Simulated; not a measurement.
# SiPNH (quartet): PBE, r2SCAN, PBE0, B3LYP, wB97M-V, B2PLYP over vertical spin and charge gaps, cc-pVTZ

Aim: run SiPNH (quartet) with these functionals over vertical spin and charge gaps, and hold them against the top wave-function level at the same points.

Computed with an electronic-structure code, Gaussian basis. Level: cc-pVTZ, all electrons in the functionals, frozen cores in the correlation of double hybrids and RPA.

Plan: PBE, r2SCAN, PBE0, B3LYP, wB97M-V, B2PLYP, at charge 0, quartet; charge 0, doublet; charge 0, sextet; charge 1, triplet; charge 1, quintet.

5 further runs of the same task are left out: 5 set aside as unsound or not needed.

### Step 1. What is computed

The geometry is a PBE0/def2-TZVP stationary point (not a proven minimum).

4 atoms, charge 0, spin multiplicity 4.

Atoms are counted from 1 here; the program's logs count them from 0.

Bond lengths: N1–Si2 1.684 Å, Si2–P3 2.147 Å, Si2–H4 1.486 Å. Angles: N1–Si2–P3 124.6°, N1–Si2–H4 115.7°, P3–Si2–H4 119.7°.

As a file:

```xyz
4
HNPSi
N     0.00000   -0.65368    1.90891
Si    0.00000    0.42494    0.61545
P     0.00000   -0.15043   -1.45312
H     0.00000    1.86583    0.97824
```

No dispersion term is added; wB97M-V holds VV10 nonlocal correlation. B3LYP takes the VWN-RPA correlation.

The geometry shown and the zero of energy belong to the point charge 0, quartet. The yardstick, UCCSD(T), and other wave-function levels (R restricted, U unrestricted, valence and pair active spaces) come from earlier runs.

### Step 2. PBE, charge 0, quartet

Contents of in.yaml:

```yaml
crystal:
  periodic: [false, false, false]
  atoms:
    - {symbol: N, position_ang: [0.000000, -0.653684, 1.908908]}
    - {symbol: Si, position_ang: [0.000000, 0.424943, 0.615445]}
    - {symbol: P, position_ang: [0.000000, -0.150432, -1.453120]}
    - {symbol: H, position_ang: [0.000000, 1.865832, 0.978241]}
basis:
  gaussian: {orbitals: cc-pVTZ}
magnetization: {spin_polarized: true, initial_magnetization: 3}
hamiltonian: {xc: {name: PBE}}
output: {orbitals: {seedname: orbitals}}
```

Started as:

```sh
$ dft run in.yaml --threads 2 --pin off --events-out ev --progress --plain --max-ram 24576MiB --backend cuda --devices 0, --max-vram 18GiB
```

What it wrote, shortened:

```text
Functional definition: PBE
  name "PBE"
  cite "Perdew, Burke & Ernzerhof, Phys. Rev. Lett. 77, 3865 (1996) doi:10.1103/PhysRevLett.77.3865"
  parent pbe
[...]
775 factors; their error is unknown
[...]
mean field -18659.46522197 eV, -685.7226990677 hartree, gradient 3.3e-5 eV, S^2 3.798289; 5 other end points of the search recorded, 0 dependent functions left out
reference -18659.46525387 eV, -685.7227002398 hartree; 20, 17 occupied and 92, 95 virtual orbitals, 775 factors
Total energy: -18659.46525387 eV, -685.7227002398 hartree
```

Wall time 12 s (1 × H100 (card shared with other runs) with 2 threads of AMD EPYC 7R13, shared host); peak host memory 0.77 GiB.

From the report: ⟨S²⟩ of the determinant 3.798 (pure quartet: 3.75).

### Step 3. PBE, charge 0, doublet

Changes to in.yaml since step 2:

```diff
@@ -9,3 +9,3 @@
   gaussian: {orbitals: cc-pVTZ}
-magnetization: {spin_polarized: true, initial_magnetization: 3}
+magnetization: {spin_polarized: true, initial_magnetization: 1}
 hamiltonian: {xc: {name: PBE}}
```

Same command.

What it wrote, shortened:

```text
Functional definition: PBE
  name "PBE"
  cite "Perdew, Burke & Ernzerhof, Phys. Rev. Lett. 77, 3865 (1996) doi:10.1103/PhysRevLett.77.3865"
  parent pbe
[...]
775 factors; their error is unknown
[...]
mean field -18659.28347144 eV, -685.7160198589 hartree, gradient 1.8e-5 eV, S^2 1.708851; 15 other end points of the search recorded, 0 dependent functions left out
reference -18659.28350314 eV, -685.7160210237 hartree; 19, 18 occupied and 93, 94 virtual orbitals, 775 factors
Total energy: -18659.28350314 eV, -685.7160210237 hartree
```

It took 23 s on 1 × H100 (card shared with other runs) with 2 threads of AMD EPYC 7R13, shared host; peak host memory 0.79 GiB.

From the report: ⟨S²⟩ of the determinant 1.709 (pure doublet: 0.75). The determinant is far from a pure spin state, so its energy mixes those of several spin states (harmless only where they are near-degenerate, as at dissociation).

From charge 0, quartet: +0.182 eV.

### Step 4. PBE, charge 0, sextet

Changes to in.yaml since step 3:

```diff
@@ -9,3 +9,3 @@
   gaussian: {orbitals: cc-pVTZ}
-magnetization: {spin_polarized: true, initial_magnetization: 1}
+magnetization: {spin_polarized: true, initial_magnetization: 5}
 hamiltonian: {xc: {name: PBE}}
```

Launched as before.

What it wrote, shortened:

```text
Functional definition: PBE
  name "PBE"
  cite "Perdew, Burke & Ernzerhof, Phys. Rev. Lett. 77, 3865 (1996) doi:10.1103/PhysRevLett.77.3865"
  parent pbe
[...]
775 factors; their error is unknown
[...]
mean field -18655.96399838 eV, -685.5940314737 hartree, gradient 7.8e-6 eV, S^2 8.762491; 4 other end points of the search recorded, 0 dependent functions left out
reference -18655.96403324 eV, -685.5940327548 hartree; 21, 16 occupied and 91, 96 virtual orbitals, 775 factors
Total energy: -18655.96403324 eV, -685.5940327548 hartree
```

Wall time 4.5 s (1 × H100 (card shared with other runs) with 2 threads of AMD EPYC 7R13, shared host); peak host memory 0.77 GiB.

From the report: ⟨S²⟩ of the determinant 8.762 (pure sextet: 8.75).

From charge 0, quartet: +3.501 eV.

### Step 5. PBE, charge 1, triplet

Changes to in.yaml since step 4:

```diff
@@ -9,3 +9,4 @@
   gaussian: {orbitals: cc-pVTZ}
-magnetization: {spin_polarized: true, initial_magnetization: 5}
+total_charge: 1
+magnetization: {spin_polarized: true, initial_magnetization: 2}
 hamiltonian: {xc: {name: PBE}}
```

The command is unchanged.

What it wrote, shortened:

```text
Functional definition: PBE
  name "PBE"
  cite "Perdew, Burke & Ernzerhof, Phys. Rev. Lett. 77, 3865 (1996) doi:10.1103/PhysRevLett.77.3865"
  parent pbe
[...]
775 factors; their error is unknown
[...]
mean field -18649.87274053 eV, -685.3701818769 hartree, gradient 5.0e-6 eV, S^2 2.512223; 24 other end points of the search recorded, 0 dependent functions left out
reference -18649.87277039 eV, -685.3701829741 hartree; 19, 17 occupied and 93, 95 virtual orbitals, 775 factors
Total energy: -18649.87277039 eV, -685.3701829741 hartree
```

Run time: 42 s. Hardware: 1 × H100 (card shared with other runs) with 2 threads of AMD EPYC 7R13, shared host; peak host memory 0.77 GiB.

From the report: ⟨S²⟩ of the determinant 2.512 (pure triplet: 2.00). The determinant is far from a pure spin state, so its energy mixes those of several spin states (harmless only where they are near-degenerate, as at dissociation).

From charge 0, quartet: +9.592 eV.

### Step 6. PBE, charge 1, quintet

Changes to in.yaml since step 5:

```diff
@@ -10,3 +10,3 @@
 total_charge: 1
-magnetization: {spin_polarized: true, initial_magnetization: 2}
+magnetization: {spin_polarized: true, initial_magnetization: 4}
 hamiltonian: {xc: {name: PBE}}
```

Same command.

What it wrote, shortened:

```text
Functional definition: PBE
  name "PBE"
  cite "Perdew, Burke & Ernzerhof, Phys. Rev. Lett. 77, 3865 (1996) doi:10.1103/PhysRevLett.77.3865"
  parent pbe
[...]
775 factors; their error is unknown
[...]
mean field -18649.66727127 eV, -685.3626310207 hartree, gradient 1.7e-5 eV, S^2 6.008394; 5 other end points of the search recorded, 0 dependent functions left out
reference -18649.66730234 eV, -685.3626321623 hartree; 20, 16 occupied and 92, 96 virtual orbitals, 775 factors
Total energy: -18649.66730234 eV, -685.3626321623 hartree
```

Run time: 12 s. Hardware: 1 × H100 (card shared with other runs) with 2 threads of AMD EPYC 7R13, shared host; peak host memory 0.77 GiB.

From the report: ⟨S²⟩ of the determinant 6.008 (pure quintet: 6.00).

From charge 0, quartet: +9.798 eV.

### Step 7. r2SCAN, charge 0, quartet

Changes to in.yaml since step 6:

```diff
@@ -9,5 +9,3 @@
   gaussian: {orbitals: cc-pVTZ}
-total_charge: 1
-magnetization: {spin_polarized: true, initial_magnetization: 4}
-hamiltonian: {xc: {name: PBE}}
-output: {orbitals: {seedname: orbitals}}
+magnetization: {spin_polarized: true, initial_magnetization: 3}
+hamiltonian: {xc: {name: r2SCAN}}
```

Same command.

What it wrote, shortened:

```text
Functional definition: r2SCAN
  name "r2SCAN"
  cite "Furness, Kaplan, Ning, Perdew & Sun, J. Phys. Chem. Lett. 11, 8208 (2020) doi:10.1021/acs.jpclett.0c02405"
  cite "Furness, Kaplan, Ning, Perdew & Sun, J. Phys. Chem. Lett. 11, 9248 (2020) doi:10.1021/acs.jpclett.0c03077"
  parent r2scan
[...]
775 factors; their error is unknown
[...]
mean field -18667.37496264 eV, -686.0133766759 hartree, gradient 4.2e-5 eV, S^2 3.860422; 0 other end points of the search recorded, 0 dependent functions left out
reference -18667.37497312 eV, -686.0133770609 hartree; 20, 17 occupied and 92, 95 virtual orbitals, 775 factors
Total energy: -18667.37497312 eV, -686.0133770609 hartree
```

It took 6 s on 1 × H100 (card shared with other runs) with 2 threads of AMD EPYC 7R13, shared host; peak host memory 0.79 GiB.

From the report: ⟨S²⟩ of the determinant 3.860 (pure quartet: 3.75).

### Step 8. r2SCAN, charge 0, doublet

Changes to in.yaml since step 7:

```diff
@@ -9,3 +9,3 @@
   gaussian: {orbitals: cc-pVTZ}
-magnetization: {spin_polarized: true, initial_magnetization: 3}
+magnetization: {spin_polarized: true, initial_magnetization: 1}
 hamiltonian: {xc: {name: r2SCAN}}
```

Same command.

What it wrote, shortened:

```text
Functional definition: r2SCAN
  name "r2SCAN"
  cite "Furness, Kaplan, Ning, Perdew & Sun, J. Phys. Chem. Lett. 11, 8208 (2020) doi:10.1021/acs.jpclett.0c02405"
  cite "Furness, Kaplan, Ning, Perdew & Sun, J. Phys. Chem. Lett. 11, 9248 (2020) doi:10.1021/acs.jpclett.0c03077"
  parent r2scan
[...]
775 factors; their error is unknown
[...]
mean field -18667.18826251 eV, -686.0065155727 hartree, gradient 3.1e-6 eV, S^2 1.809620; 10 other end points of the search recorded, 0 dependent functions left out
reference -18667.18827286 eV, -686.0065159531 hartree; 19, 18 occupied and 93, 94 virtual orbitals, 775 factors
Total energy: -18667.18827286 eV, -686.0065159531 hartree
```

Wall time 23 s (1 × H100 (card shared with other runs) with 2 threads of AMD EPYC 7R13, shared host); peak host memory 0.8 GiB.

From the report: ⟨S²⟩ of the determinant 1.810 (pure doublet: 0.75). The determinant is far from a pure spin state, so its energy mixes those of several spin states (harmless only where they are near-degenerate, as at dissociation).

From charge 0, quartet: +0.187 eV.

### Step 9. r2SCAN, charge 0, sextet

Changes to in.yaml since step 8:

```diff
@@ -9,3 +9,3 @@
   gaussian: {orbitals: cc-pVTZ}
-magnetization: {spin_polarized: true, initial_magnetization: 1}
+magnetization: {spin_polarized: true, initial_magnetization: 5}
 hamiltonian: {xc: {name: r2SCAN}}
```

Same command.

What it wrote, shortened:

```text
Functional definition: r2SCAN
  name "r2SCAN"
  cite "Furness, Kaplan, Ning, Perdew & Sun, J. Phys. Chem. Lett. 11, 8208 (2020) doi:10.1021/acs.jpclett.0c02405"
  cite "Furness, Kaplan, Ning, Perdew & Sun, J. Phys. Chem. Lett. 11, 9248 (2020) doi:10.1021/acs.jpclett.0c03077"
  parent r2scan
[...]
775 factors; their error is unknown
[...]
mean field -18664.05696759 eV, -685.8914426066 hartree, gradient 5.9e-5 eV, S^2 8.777131; 4 other end points of the search recorded, 0 dependent functions left out
reference -18664.05697869 eV, -685.8914430145 hartree; 21, 16 occupied and 91, 96 virtual orbitals, 775 factors
Total energy: -18664.05697869 eV, -685.8914430145 hartree
```

Run time: 5.5 s. Hardware: 1 × H100 (card shared with other runs) with 2 threads of AMD EPYC 7R13, shared host; peak host memory 0.8 GiB.

From the report: ⟨S²⟩ of the determinant 8.777 (pure sextet: 8.75).

From charge 0, quartet: +3.318 eV.

### Step 10. r2SCAN, charge 1, triplet

Changes to in.yaml since step 9:

```diff
@@ -9,3 +9,4 @@
   gaussian: {orbitals: cc-pVTZ}
-magnetization: {spin_polarized: true, initial_magnetization: 5}
+total_charge: 1
+magnetization: {spin_polarized: true, initial_magnetization: 2}
 hamiltonian: {xc: {name: r2SCAN}}
```

Launched as before.

What it wrote, shortened:

```text
Functional definition: r2SCAN
  name "r2SCAN"
  cite "Furness, Kaplan, Ning, Perdew & Sun, J. Phys. Chem. Lett. 11, 8208 (2020) doi:10.1021/acs.jpclett.0c02405"
  cite "Furness, Kaplan, Ning, Perdew & Sun, J. Phys. Chem. Lett. 11, 9248 (2020) doi:10.1021/acs.jpclett.0c03077"
  parent r2scan
[...]
775 factors; their error is unknown
[...]
mean field -18657.74280989 eV, -685.6594015912 hartree, gradient 5.5e-6 eV, S^2 2.744375; 20 other end points of the search recorded, 0 dependent functions left out
reference -18657.74282066 eV, -685.6594019869 hartree; 19, 17 occupied and 93, 95 virtual orbitals, 775 factors
Total energy: -18657.74282066 eV, -685.6594019869 hartree
```

It took 76 s on 1 × H100 (card shared with other runs) with 2 threads of AMD EPYC 7R13, shared host; peak host memory 0.8 GiB.

From the report: ⟨S²⟩ of the determinant 2.744 (pure triplet: 2.00). The determinant is far from a pure spin state, so its energy mixes those of several spin states (harmless only where they are near-degenerate, as at dissociation).

From charge 0, quartet: +9.632 eV.

### Step 11. r2SCAN, charge 1, quintet

Changes to in.yaml since step 10:

```diff
@@ -10,3 +10,4 @@
 total_charge: 1
-magnetization: {spin_polarized: true, initial_magnetization: 2}
+magnetization: {spin_polarized: true, initial_magnetization: 4}
 hamiltonian: {xc: {name: r2SCAN}}
+output: {forces: true}
```

Launched as before.

What it wrote:

```text
Functional definition: r2SCAN
  name "r2SCAN"
  cite "Furness, Kaplan, Ning, Perdew & Sun, J. Phys. Chem. Lett. 11, 8208 (2020) doi:10.1021/acs.jpclett.0c02405"
  cite "Furness, Kaplan, Ning, Perdew & Sun, J. Phys. Chem. Lett. 11, 9248 (2020) doi:10.1021/acs.jpclett.0c03077"
  parent r2scan
  parameter k0 = 0.174
  parameter k1 = 0.065
  parameter a1 = 4.9479
  exchange = r2scan_x(k0 = k0, k1 = k1, a1 = a1)
  correlation = r2scan_c
775 factors; their error is unknown
mean field evaluation 1: about -18635.6520 eV, gradient 6.2e1 eV
mean field evaluation 2: about -18399.8970 eV, gradient 1.3e2 eV
mean field evaluation 4: about -18642.3163 eV, gradient 4.0e1 eV
mean field evaluation 8: about -18657.6491 eV, gradient 5.1e-1 eV
mean field evaluation 16: about -18657.6153 eV, gradient 8.1e-3 eV
mean field evaluation 32: about -18652.9985 eV, gradient 2.0e1 eV
mean field -18657.61528378 eV, -685.6547150930 hartree, gradient 8.0e-6 eV, S^2 6.017827; 4 other end points of the search recorded, 0 dependent functions left out
the calculation of the forces begins
reference -18657.61529477 eV, -685.6547154971 hartree; 20, 16 occupied and 92, 96 virtual orbitals, 775 factors
Total energy: -18657.61529477 eV, -685.6547154971 hartree
Atom 0 at     0.000000    -0.653684     1.908908 Å, force    -0.000000    -1.689543     2.162893 eV/Å
Atom 1 at     0.000000     0.424943     0.615445 Å, force     0.000000     2.013999    -1.123222 eV/Å
Atom 2 at     0.000000    -0.150432    -1.453120 Å, force    -0.000000    -0.311284    -1.133174 eV/Å
Atom 3 at     0.000000     1.865832     0.978241 Å, force     0.000000    -0.013172     0.093503 eV/Å
Dipole moment:    -0.000000     0.353400    -0.116676 e Å
```

Wall time 18 s (1 × H100 (card shared with other runs) with 2 threads of AMD EPYC 7R13, shared host); peak host memory 0.79 GiB.

From the report: ⟨S²⟩ of the determinant 6.018 (pure quintet: 6.00).

From charge 0, quartet: +9.760 eV.

### Step 12. PBE0, charge 0, quartet

Changes to in.yaml since step 11:

```diff
@@ -9,5 +9,4 @@
   gaussian: {orbitals: cc-pVTZ}
-total_charge: 1
-magnetization: {spin_polarized: true, initial_magnetization: 4}
-hamiltonian: {xc: {name: r2SCAN}}
-output: {forces: true}
+magnetization: {spin_polarized: true, initial_magnetization: 3}
+hamiltonian: {xc: {name: PBE0}}
+output: {orbitals: {seedname: orbitals}}
```

Same command.

What it wrote, shortened:

```text
Functional definition: PBE0
  name "PBE0"
  cite "Adamo & Barone, J. Chem. Phys. 110, 6158 (1999) doi:10.1063/1.478522"
  cite "Perdew, Burke & Ernzerhof, Phys. Rev. Lett. 77, 3865 (1996) doi:10.1103/PhysRevLett.77.3865"
  parent pbe
[...]
806 factors; their error is unknown
[...]
mean field -18660.85886180 eV, -685.7739143866 hartree, gradient 4.6e-5 eV, S^2 3.871660; 2 other end points of the search recorded, 0 dependent functions left out
reference -18660.85888578 eV, -685.7739152680 hartree; 20, 17 occupied and 92, 95 virtual orbitals, 806 factors
Total energy: -18660.85888578 eV, -685.7739152680 hartree
```

Run time: 6 s. Hardware: 1 × H100 (card shared with other runs) with 2 threads of AMD EPYC 7R13, shared host; peak host memory 0.78 GiB.

From the report: ⟨S²⟩ of the determinant 3.872 (pure quartet: 3.75).

### Step 13. PBE0, charge 0, doublet

Changes to in.yaml since step 12:

```diff
@@ -9,3 +9,3 @@
   gaussian: {orbitals: cc-pVTZ}
-magnetization: {spin_polarized: true, initial_magnetization: 3}
+magnetization: {spin_polarized: true, initial_magnetization: 1}
 hamiltonian: {xc: {name: PBE0}}
```

Same command.

What it wrote, shortened:

```text
Functional definition: PBE0
  name "PBE0"
  cite "Adamo & Barone, J. Chem. Phys. 110, 6158 (1999) doi:10.1063/1.478522"
  cite "Perdew, Burke & Ernzerhof, Phys. Rev. Lett. 77, 3865 (1996) doi:10.1103/PhysRevLett.77.3865"
  parent pbe
[...]
806 factors; their error is unknown
[...]
mean field -18660.64209463 eV, -685.7659483401 hartree, gradient 1.2e-5 eV, S^2 1.825298; 9 other end points of the search recorded, 0 dependent functions left out
reference -18660.64211826 eV, -685.7659492086 hartree; 19, 18 occupied and 93, 94 virtual orbitals, 806 factors
Total energy: -18660.64211826 eV, -685.7659492086 hartree
```

Wall time 18 s (1 × H100 (card shared with other runs) with 2 threads of AMD EPYC 7R13, shared host); peak host memory 0.79 GiB.

From the report: ⟨S²⟩ of the determinant 1.825 (pure doublet: 0.75). The determinant is far from a pure spin state, so its energy mixes those of several spin states (harmless only where they are near-degenerate, as at dissociation).

From charge 0, quartet: +0.217 eV.

Orbitals, density, ELF and potential are computed afterwards from the orbital file.

Frontier orbitals at PBE0/cc-pVTZ (alpha spin), with the share of their density that lies nearest to each atom:

```tsv
orbital	energy (eV)	lies on
HOMO	-7.56	P3 80 %; Si2 10 %; N1 9 %
LUMO	-4.05	P3 85 %; Si2 7 %
```

ELF in a plane through or near 4 of the atoms.

Ten even steps from ' ' (0.00) to '@' (1.00):
```
                                                        
                                                        
                                  ....                  
                              ..::++++++--..            
        ..::----::::..      ..--**%%%%%%##==::          
      ..--++****++--::      ..==##%%@@@@%%**--          
    ::==**%%%%%%##**==......--**##++%%@@%%##==          
    ==**%%@@@@%%****++==--::++####::--%%%%**--          
  ..++##%%%%==----::++##++..::**%%##**##++--..          
  ..++%%%%%%::**%%::++%%--==**==--**++--....            
  ..++##%%@@++::::--##%%..++**==..::..                  
    --++##%%%%%%******++::  ::==##**--                  
    ..--++**####++==--::--##@@@@@@@@%%++                
        ..--==--::..  ..==%%@@@@@@@@@@%%::              
                        --%%@@@@@@@@@@%%..              
                        ::##@@@@@@@@@@**                
                          --%%%%%%##==..                
                              ....                      
                                                        
                                                        
```
The map spans 9.2 Å across and 8.1 Å up, centred on the molecule. Atoms in the plane (x, y in Å): N1 (1.3, 1.2), Si2 (0.1, 0.0), P3 (-2.0, 0.3), H4 (0.6, -1.4).

log10 of the density (e/Å³) in the same plane.

Values, 10 rows by 14 columns:
```
-4.0 -4.0 -4.0 -4.0 -4.0 -4.0 -4.0 -4.0 -4.0 -4.0 -4.0 -4.0 -4.0 -4.0
-4.0 -4.0 -3.5 -3.2 -3.1 -3.2 -3.3 -2.9 -2.4 -2.3 -2.8 -3.4 -4.0 -4.0
-3.8 -2.9 -2.4 -1.9 -1.8 -2.0 -2.1 -1.5 -0.9 -0.8 -1.4 -2.2 -3.5 -4.0
-3.1 -2.2 -1.5 -0.9 -0.8 -1.0 -1.3 -0.7  0.1  0.5 -0.7 -1.7 -3.1 -4.0
-2.8 -1.7 -0.8  0.0  0.6 -0.2 -0.4 -0.2  0.2  0.2 -0.8 -1.9 -3.2 -4.0
-2.8 -1.7 -0.9 -0.2  0.3 -0.2  0.0  1.6 -0.3 -1.0 -1.9 -2.6 -3.8 -4.0
-3.2 -2.3 -1.7 -1.1 -1.0 -1.0 -0.8 -0.1  0.0 -1.0 -2.2 -3.2 -4.0 -4.0
-4.0 -3.2 -2.7 -2.3 -2.2 -2.2 -1.6 -0.8 -0.6 -1.5 -2.5 -3.4 -4.0 -4.0
-4.0 -4.0 -3.8 -3.4 -3.2 -3.1 -2.5 -2.0 -1.9 -2.4 -3.2 -3.9 -4.0 -4.0
-4.0 -4.0 -4.0 -4.0 -4.0 -4.0 -3.7 -3.4 -3.4 -3.6 -4.0 -4.0 -4.0 -4.0
```
The map spans 9.2 Å across and 8.1 Å up, centred on the molecule. Atoms in the plane (x, y in Å): N1 (1.3, 1.2), Si2 (0.1, 0.0), P3 (-2.0, 0.3), H4 (0.6, -1.4).

On the surface of density 0.002 e/bohr³ the electrostatic potential runs from -1.39 V near N1 to 1.40 V near Si2.

The spin density lies nearest to N1 50 %; P3 39 % (both signs); Si2 9 % (beta excess).

### Step 14. PBE0, charge 0, sextet

Changes to in.yaml since step 13:

```diff
@@ -9,3 +9,3 @@
   gaussian: {orbitals: cc-pVTZ}
-magnetization: {spin_polarized: true, initial_magnetization: 1}
+magnetization: {spin_polarized: true, initial_magnetization: 5}
 hamiltonian: {xc: {name: PBE0}}
```

Launched as before.

What it wrote, shortened:

```text
Functional definition: PBE0
  name "PBE0"
  cite "Adamo & Barone, J. Chem. Phys. 110, 6158 (1999) doi:10.1063/1.478522"
  cite "Perdew, Burke & Ernzerhof, Phys. Rev. Lett. 77, 3865 (1996) doi:10.1103/PhysRevLett.77.3865"
  parent pbe
[...]
806 factors; their error is unknown
[...]
mean field -18657.66807112 eV, -685.6566549920 hartree, gradient 3.9e-5 eV, S^2 8.767717; 3 other end points of the search recorded, 0 dependent functions left out
reference -18657.66809709 eV, -685.6566559464 hartree; 21, 16 occupied and 91, 96 virtual orbitals, 806 factors
Total energy: -18657.66809709 eV, -685.6566559464 hartree
```

It took 3.8 s on 1 × H100 (card shared with other runs) with 2 threads of AMD EPYC 7R13, shared host; peak host memory 0.78 GiB.

From the report: ⟨S²⟩ of the determinant 8.768 (pure sextet: 8.75).

From charge 0, quartet: +3.191 eV.

[end of part 1 of 3]
